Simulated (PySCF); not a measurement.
F2, triplet, at the geometry of the source list (a higher spin typed on purpose: for a closed-shell molecule this is an excited state); TPSS/6-311G** run with PySCF.

Here is a job for PySCF.
```python
from pyscf import gto, scf, dft

mol = gto.M(
    atom='''
F     0.70100000    0.00000000    0.00000000
F    -0.70100000    0.00000000    0.00000000
''',
    basis='6-311g**',
    spin=2,
    verbose=4,
)

mf = dft.UKS(mol)
mf.xc = 'tpss'
mf.kernel()
```

Output, abridged:

```
PySCF version 2.14.0

[INPUT] verbose = 4
[INPUT] num. atoms = 2
[INPUT] num. electrons = 18
[INPUT] charge = 0
[INPUT] spin (= nelec alpha-beta = 2S) = 2
[INPUT] symmetry False subgroup None
[INPUT] Mole.unit = angstrom
[INPUT] Symbol           X                Y                Z      unit          X                Y                Z       unit  Magmom
[INPUT]  1 F      0.701000000000   0.000000000000   0.000000000000 AA    1.324698013320   0.000000000000   0.000000000000 Bohr   0.0
[INPUT]  2 F     -0.701000000000   0.000000000000   0.000000000000 AA   -1.324698013320   0.000000000000   0.000000000000 Bohr   0.0

nuclear repulsion = 30.5730057664194
number of shells = 16
number of NR pGTOs = 62
number of NR cGTOs = 36
basis = 6-311g**
ecp = {}

******** <class 'pyscf.dft.uks.UKS'> ********
method = UKS
initial guess = minao
damping factor = 0
level_shift factor = 0
DIIS = <class 'pyscf.scf.diis.CDIIS'>
diis_start_cycle = 1
diis_space = 8
diis_damp = 0
SCF conv_tol = 1e-09
SCF conv_tol_grad = None
SCF max_cycles = 50
direct_scf = True
direct_scf_tol = 1e-13
number electrons alpha = 10  beta = 8
XC library pyscf.dft.libxc version 7.1.2
    S. Lehtola, C. Steigemann, M. J. T. Oliveira, and M. A. L. Marques,  SoftwareX 7, 1–5 (2018)
XC functionals = tpss
    J. Tao, J. P. Perdew, V. N. Staroverov, and G. E. Scuseria,  Phys. Rev. Lett. 91, 146401 (2003)
    J. P. Perdew, J. Tao, V. N. Staroverov, and G. E. Scuseria,  J. Chem. Phys. 120, 6898 (2004)
    J. Tao, J. P. Perdew, V. N. Staroverov, and G. E. Scuseria,  Phys. Rev. Lett. 91, 146401 (2003)
    J. P. Perdew, J. Tao, V. N. Staroverov, and G. E. Scuseria,  J. Chem. Phys. 120, 6898 (2004)
radial grids:
    Treutler-Ahlrichs [JCP 102, 346 (1995); DOI:10.1063/1.469408] (M4) radial grids

becke partition: Becke, JCP 88, 2547 (1988); DOI:10.1063/1.454033
pruning grids: <function nwchem_prune>
grids dens level: 3
symmetrized grids: False
atomic radii adjust function: <function treutler_atomic_radii_adjust>
small_rho_cutoff = 0
Set gradient conv threshold to 3.16228e-05
tot grids = 28528
init E= -199.689192139613

cycle= 1 E= -199.464891506378  delta_E= 0.224  |g|= 0.151  |ddm|= 0.992

cycle= 2 E= -199.46973044297  delta_E= -0.00484  |g|= 0.0927  |ddm|= 0.113

cycle= 3 E= -199.471701589394  delta_E= -0.00197  |g|= 0.0252  |ddm|= 0.061

cycle= 4 E= -199.471866276516  delta_E= -0.000165  |g|= 0.00531  |ddm|= 0.0155

cycle= 5 E= -199.471873505619  delta_E= -7.23e-06  |g|= 0.000259  |ddm|= 0.00424

cycle= 6 E= -199.471873544459  delta_E= -3.88e-08  |g|= 1.64e-05  |ddm|= 0.000273

cycle= 7 E= -199.471873544623  delta_E= -1.64e-10  |g|= 8.14e-07  |ddm|= 1.78e-05

Extra cycle  E= -199.471873544624  delta_E= -4.55e-13  |g|= 3.12e-07  |ddm|= 6.08e-07
converged SCF energy = -199.471873544624  <S^2> = 2.0036147  2S+1 = 3.0024088
```
